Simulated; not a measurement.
In plane-wave PAW r²SCAN, LaSi₂ in the tetragonal phase (I4_1/amd; La on 4b, Si on 8e) relaxes to a = 4.373 Å, c = 13.714 Å. Against the elements it lies at -0.71 eV/atom, with no fitted shifts.

Electronic character: metallic (no gap).

Measured, for comparison: ΔH_f (eV/atom) -0.59 [room temperature; 298 K; as given in Amanda Wang, Ryan Kingsbury, Matthew McDermott et al., Scientific Reports (2021), doi:10.1038/s41598-021-94550-5] against -0.71. The calculation is for a static lattice.

The first step of the workflow began from a Materials Project structure, measured or hypothetical; the Crystallography Open Database files this formula in space group No. 141, but the cells were not matched. Whether it is the stable phase at ambient conditions was not checked. The r²SCAN relaxation kept the symmetry of its start; its stability against distortions is not shown here. The references are the lowest solids computed at this level, not always the standard phases. Spin–orbit coupling is left out wherever it is not named.

Potentials: the later of the program's two PAW sets.
